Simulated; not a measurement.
# SiN₂H (doublet): one geometry, many settings

Aim: run SiN₂H (doublet) at one geometry under a spread of methods and options, and see what each costs and gives.

Program: an electronic-structure code, Gaussian basis. Level of theory: the settings change from run to run. These are calculated values, not measurements.

23 further runs of the same task are left out: 4 for a known fault of the program, 6 that didn't finish, 13 set aside as unsound or not needed. Runs told in other sessions of the task aren't counted.

## Step 1: What is computed

The geometry is a PBE0/def2-TZVP stationary point (not a proven minimum).

4 atoms, charge 0, spin multiplicity 2.

Atoms are counted from 1 here; the program's logs count them from 0.

Bond lengths: Si1–N2 1.658 Å, Si1–N3 1.658 Å, Si1–H4 1.472 Å, N2–N3 1.546 Å. Angles: N2–Si1–N3 55.6°, N2–Si1–H4 152.2°, N3–Si1–H4 152.2°, Si1–N2–N3 62.2°, Si1–N3–N2 62.2°.

As a file:

| atom | x (Å) | y (Å) | z (Å) |
| --- | --- | --- | --- |
| Si1 | 0.00000 | 0.00000 | 0.69348 |
| N2 | 0.00000 | -0.77321 | -0.77317 |
| N3 | 0.00000 | 0.77321 | -0.77317 |
| H4 | 0.00000 | 0.00000 | 2.16536 |

## Step 2: BCCD(T)/6-31G

in.yaml reads:

```yaml
crystal:
  periodic: [false, false, false]
  atoms:
    - {symbol: Si, position_ang: [0.000000, 0.000000, 0.693477]}
    - {symbol: N, position_ang: [0.000000, -0.773207, -0.773173]}
    - {symbol: N, position_ang: [0.000000, 0.773207, -0.773173]}
    - {symbol: H, position_ang: [0.000000, 0.000000, 2.165363]}
basis:
  gaussian: {orbitals: 6-31G}
magnetization: {spin_polarized: true, initial_magnetization: 1}
hamiltonian: {xc: {name: PBE0}, pseudopotentials: {relativity: scalar}}
correlation: {method: bccd_t, electrons: outside_noble_gas}
```

On the command line:

```bash
$ dft run in.yaml --threads 1 --pin off --events-out ev --progress --plain --max-ram 2393MiB
```

The log of the run:

```text
Functional definition: PBE0
  name "PBE0"
  cite "Adamo & Barone, J. Chem. Phys. 110, 6158 (1999) doi:10.1063/1.478522"
  cite "Perdew, Burke & Ernzerhof, Phys. Rev. Lett. 77, 3865 (1996) doi:10.1103/PhysRevLett.77.3865"
  parent pbe
  parameter a = 0.25
  parameter kappa = 0.804
  parameter beta = 0.06672455060314922
  exchange = (1 - a)*pbe_x(kappa = kappa, mu = beta*pi^2/3) + a*exact_x
  correlation = pbe_c(beta = beta)
441 factors; integrals over basis functions are off by at most 1.7e-4 eV
mean field evaluation 1: about -10867.4489 eV, gradient 3.4e1 eV
mean field evaluation 2: about -10867.5131 eV, gradient 3.4e1 eV
mean field evaluation 4: about -10874.3628 eV, gradient 3.8e0 eV
mean field evaluation 8: about -10874.5405 eV, gradient 5.3e-1 eV
mean field evaluation 16: about -10874.5454 eV, gradient 2.6e-3 eV
mean field evaluation 32: about -10871.4199 eV, gradient 1.6e1 eV
mean field evaluation 64: about -10874.3859 eV, gradient 1.7e0 eV
mean field -10874.54535248 eV, -399.6321706719 hartree, gradient 1.7e-6 eV, S^2 0.813540; 1 other end points of the search recorded, 0 dependent functions left out
7 core orbitals not correlated: weight in the atoms' cores, before any rotation towards them, 1.000 or more for the frozen orbitals, at most 0.000 for the correlated occupied ones
reference -10847.73229322 eV, -398.6468089186 hartree; 8, 7 occupied and 18, 19 virtual orbitals, 441 factors
second order -8.31259545 eV of doubles, -0.35450694 eV of singles
cycle   1  -7.66041508 eV  change    9.9e-1 eV  update   1.4e-1
cycle   2  -8.10885426 eV  change   -4.5e-1 eV  update   4.7e-2
cycle   3  -8.22411701 eV  change   -1.2e-1 eV  update   2.4e-2
cycle   4  -8.25085597 eV  change   -2.7e-2 eV  update   1.4e-2
cycle   5  -8.25596420 eV  change   -5.1e-3 eV  update   7.8e-3
cycle   6  -8.25186687 eV  change    4.1e-3 eV  update   3.1e-3
cycle   7  -8.25018308 eV  change    1.7e-3 eV  update   1.4e-3
cycle   8  -8.25023252 eV  change   -4.9e-5 eV  update   6.2e-4
cycle   9  -8.24994558 eV  change    2.9e-4 eV  update   2.9e-4
cycle  10  -8.24977308 eV  change    1.7e-4 eV  update   1.3e-4
cycle  11  -8.24985875 eV  change   -8.6e-5 eV  update   6.7e-5
cycle  12  -8.24982264 eV  change    3.6e-5 eV  update   3.1e-5
cycle  13  -8.24987111 eV  change   -4.8e-5 eV  update   1.3e-5
cycle  14  -8.24987970 eV  change   -8.6e-6 eV  update   4.1e-6
perturbative correction -0.45161080 eV, -0.0165963907 hartree
Total energy: -10856.43378372 eV, -398.9665827964 hartree
Relativity: scalar
```

Run time: 3.3 s. Hardware: 1 thread of Arm Neoverse V1, shared host.

From the report: ⟨S²⟩ of the determinant 0.814 (pure doublet: 0.75); correlation -8.7015 eV; largest double amplitude 0.11.

## Step 3: CASCI(5,6)/STO-3G

in.yaml reads:

```yaml
crystal:
  periodic: [false, false, false]
  atoms:
    - {symbol: Si, position_ang: [0.000000, 0.000000, 0.693477]}
    - {symbol: N, position_ang: [0.000000, -0.773207, -0.773173]}
    - {symbol: N, position_ang: [0.000000, 0.773207, -0.773173]}
    - {symbol: H, position_ang: [0.000000, 0.000000, 2.165363]}
basis:
  gaussian: {orbitals: STO-3G, fitting: {mean_field: def2-universal-jkfit}}
magnetization: {spin_polarized: false, initial_magnetization: 1}
correlation: {active_space: {window: {electrons: 5, orbitals: 6}, fixed_orbitals: true}}
scf: {lower_state_search: full}
```

Same command.

The log of the run:

```text
Functional definition: HF
  name "HF"
  cite "Fock, Z. Phys. 61, 126 (1930) doi:10.1007/BF01340294"
  parent pbe
  exchange = exact_x
  correlation = 0
300 factors; integrals over basis functions are off by at most 7.5e-3 eV
mean field evaluation 1: about -10702.6008 eV, gradient 2.8e1 eV
mean field evaluation 2: about -10704.7999 eV, gradient 2.0e1 eV
mean field evaluation 4: about -10706.2453 eV, gradient 3.5e-1 eV
mean field evaluation 8: about -10706.3096 eV, gradient 6.4e-1 eV
mean field evaluation 16: about -10706.2466 eV, gradient 1.9e-1 eV
mean field evaluation 32: about -10702.2982 eV, gradient 1.7e0 eV
mean field evaluation 64: about -10703.2405 eV, gradient 2.4e1 eV
mean field evaluation 96: about -10706.2468 eV, gradient 7.1e-2 eV
mean field evaluation 128: about -10668.9704 eV, gradient 7.9e1 eV
mean field evaluation 160: about -10706.2468 eV, gradient 5.4e-2 eV
mean field -10706.31575411 eV, -393.4498469621 hartree, gradient 1.5e-6 eV, S^2 0.750000; 14 other end points of the search recorded, 0 dependent functions left out
reference -10706.31575411 eV, -393.4498469621 hartree; 15, 14 occupied and 5, 6 virtual orbitals, 300 factors
state -10706.73612485 eV, -393.4652953020 hartree
Total energy: -10706.73612485 eV, -393.4652953020 hartree
```

Wall time 0.51 s (1 thread of Arm Neoverse V1, shared host).

From the report: 148 determinants; active occupations 2.00, 1.97, 1.00, 0.03, 0.00, 0.00.

## Step 4: CCSD(T) on ROHF/STO-3G

in.yaml reads:

```yaml
crystal:
  periodic: [false, false, false]
  atoms:
    - {symbol: Si, position_ang: [0.000000, 0.000000, 0.693477]}
    - {symbol: N, position_ang: [0.000000, -0.773207, -0.773173]}
    - {symbol: N, position_ang: [0.000000, 0.773207, -0.773173]}
    - {symbol: H, position_ang: [0.000000, 0.000000, 2.165363]}
basis:
  gaussian: {orbitals: STO-3G}
magnetization: {spin_polarized: false, initial_magnetization: 1}
correlation: {method: ccsd_t, electrons: outside_noble_gas, diis_vectors: 2}
output: {forces: true}
```

Launched as before.

The log of the run:

```text
Functional definition: HF
  name "HF"
  cite "Fock, Z. Phys. 61, 126 (1930) doi:10.1007/BF01340294"
  parent pbe
  exchange = exact_x
  correlation = 0
246 factors; integrals over basis functions are off by at most 2.3e-5 eV
mean field evaluation 1: about -10702.5173 eV, gradient 2.8e1 eV
mean field evaluation 2: about -10702.5890 eV, gradient 2.8e1 eV
mean field evaluation 4: about -10706.2192 eV, gradient 1.4e0 eV
mean field evaluation 8: about -10706.2333 eV, gradient 1.5e-4 eV
mean field evaluation 16: about -10706.2333 eV, gradient 3.1e-5 eV
mean field evaluation 32: about -10706.2330 eV, gradient 1.9e-1 eV
mean field evaluation 64: about -10706.0666 eV, gradient 3.2e0 eV
mean field evaluation 96: about -10702.3162 eV, gradient 1.3e0 eV
mean field evaluation 128: about -10691.8708 eV, gradient 5.8e-2 eV
mean field evaluation 160: about -10703.7516 eV, gradient 3.7e-2 eV
mean field evaluation 192: about -10697.8106 eV, gradient 6.9e-2 eV
mean field evaluation 224: about -10701.7964 eV, gradient 1.0e-1 eV
mean field -10706.30219241 eV, -393.4493485787 hartree, gradient 1.3e-6 eV, S^2 0.750000; 8 other end points of the search recorded, 0 dependent functions left out
mean field evaluation 256: about -10700.7182 eV, gradient 1.0e1 eV
determinant -10706.30219241 eV, -393.4493485787 hartree, with singles and doubles -10712.37183111 eV, -393.6724036869 hartree
determinant -10706.23330314 eV, -393.4468169450 hartree, with singles and doubles -10712.40554290 eV, -393.6736425723 hartree
determinant -10703.74904790 eV, -393.3555222487 hartree, with singles and doubles -10710.69486998 eV, -393.6107765020 hartree
determinant -10706.30219241 eV, -393.4493485787 hartree, with singles and doubles -10712.41991088 eV, -393.6741705860 hartree
determinant -10706.23330314 eV, -393.4468169450 hartree, with singles and doubles -10712.40630041 eV, -393.6736704102 hartree
mean field evaluation 288: about -10706.2333 eV, gradient 7.5e-6 eV
7 core orbitals not correlated: weight in the atoms' cores, before any rotation towards them, 0.999 or more for the frozen orbitals, at most 0.000 for the correlated occupied ones
reference -10706.23330314 eV, -393.4468169450 hartree; 8, 7 occupied and 5, 6 virtual orbitals, 246 factors
second order -5.40261703 eV of doubles, -0.25526649 eV of singles
cycle   1  -6.17299929 eV  change   -2.0e-6 eV  update   3.3e-6
cycle   2  -6.17299851 eV  change    7.9e-7 eV  update   2.1e-6
cycle   3  -6.17300001 eV  change   -1.5e-6 eV  update   9.1e-7
perturbative correction -0.22872912 eV, -0.0084056402 hartree
the calculation of the forces begins
Total energy: -10712.63503228 eV, -393.6820761514 hartree
Atom 0 at     0.000000     0.000000     0.693477 Å, force    -0.000000    -0.000002     5.677277 eV/Å
Atom 1 at     0.000000    -0.773207    -0.773173 Å, force    -0.000000    -3.508113    -2.592083 eV/Å
Atom 2 at     0.000000     0.773207    -0.773173 Å, force     0.000000     3.508115    -2.592087 eV/Å
Atom 3 at     0.000000     0.000000     2.165363 Å, force    -0.000000    -0.000000    -0.493106 eV/Å
Dipole moment:     0.000000     0.000000     0.822691 e Å
```

Run time: 0.96 s. Hardware: 1 thread of Arm Neoverse V1, shared host.

From the report: correlation -6.4017 eV; T1 0.035; largest double amplitude 0.17.

(Part 1 of 2 ends here.)
